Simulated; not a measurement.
ZrS$_{2}$ (CdI2 type): measured values beside static-lattice DFT from the program (plane waves, PAW), each functional on its own relaxed cell.

Basis and source of the measured values:
- a, c: temperature not stated; as given in Torbjörn Björkman, The Journal of Chemical Physics (2014), arXiv:1406.2436
- gap: fundamental, indirect; temperature not stated; as given in Miłosz Rybak, Tomasz Woźniak, Magdalena Birowska et al., Nanomaterials (2022), arXiv:2210.12074
- ΔH_f: room temperature; 298 K; as given in Yubo Zhang, Daniil A. Kitchaev, Julia Yang et al., npj Computational Materials (2018), doi:10.1038/s41524-018-0065-z

| quantity | measured | LDA | r²SCAN+D4 |
|---|---|---|---|
| a (Å) | 3.662 | 3.596 | (withheld) |
| c (Å) | 5.805 | 5.653 | (withheld) |
| gap (eV) | 1.70 | 0.47 | (withheld) |
| ΔH_f (eV/atom) | -1.96 | -1.60 | (withheld) |

Question: What belongs in the gaps?

Answer: 
- a (Å), r²SCAN+D4: 3.680
- c (Å), r²SCAN+D4: 5.933
- gap (eV), r²SCAN+D4: 1.26
- ΔH_f (eV/atom), r²SCAN+D4: -1.81

Where the basis is not the static lattice, differences also hold thermal and zero-point effects, which the calculations leave out.

Weakly bound layers, chains or molecules computed without a dispersion correction, so cells and soft constants are ill determined: ZrS2, CdI2 type with LDA. All cells were relaxed under the symmetry of their starts (and spin orders); stability against distortions was not tested throughout. Rows with no word on spin ran without spin polarisation. Scalar-relativistic: spin–orbit coupling is off unless named, which matters more the heavier the elements.

Potentials: the later of the program's two PAW sets.

The program is a plane-wave DFT code.

Formation energies count from the lowest solids of the elements computed at the same level, not from gases.
